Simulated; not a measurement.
## ScPd (Pm-3m)

Theory: DFT PBEsol, scalar-relativistic, plane waves, PAW.

Cutoff 420 eV; k points 12×12×12 on the computed 2-atom cell (Γ-centred); Gaussian smearing, width 0.10 eV; no spin polarisation.

The structure is relaxed at this level of theory with its symmetry kept. Whether it is the stable form of this composition wasn't checked.

```
Sc Pd
1.0
     3.26786    0.00000    0.00000
     0.00000    3.26786    0.00000
     0.00000    0.00000    3.26786
Sc Pd
1 1
Direct
  0.50000 0.50000 0.50000
  0.00000 0.00000 0.00000
```

| Property | Result |
| --- | --- |
| Space group | Pm-3m (No. 221) |
| Volume per atom | 17.45 Å³ |
| Formation energy from the elements' standard states (uncorrected) | -0.895 eV/atom |
| Kohn–Sham band gap | none (metal) |
| Density of states at the Fermi level | 1.37 states/eV per cell |
| Löwdin character within 0.5 eV of the Fermi level | Sc 3d 64 %, Pd 4d 13 %, unprojected 17 % |
| Bulk modulus | 124 GPa |
| Its pressure derivative | 4.3 |
| Bader charges (e) | Sc (1 in the cell) 1.48, Pd (1 in the cell) -1.48 |

Run times: 11 of the runs behind this needed 1.6 to 18 s of wall time each (median 2.9 s), on 1 to 4 threads of Arm Neoverse V1 or Arm Neoverse V2 (where recorded). Some hosts were shared, so the times are rough. The program was a development build.
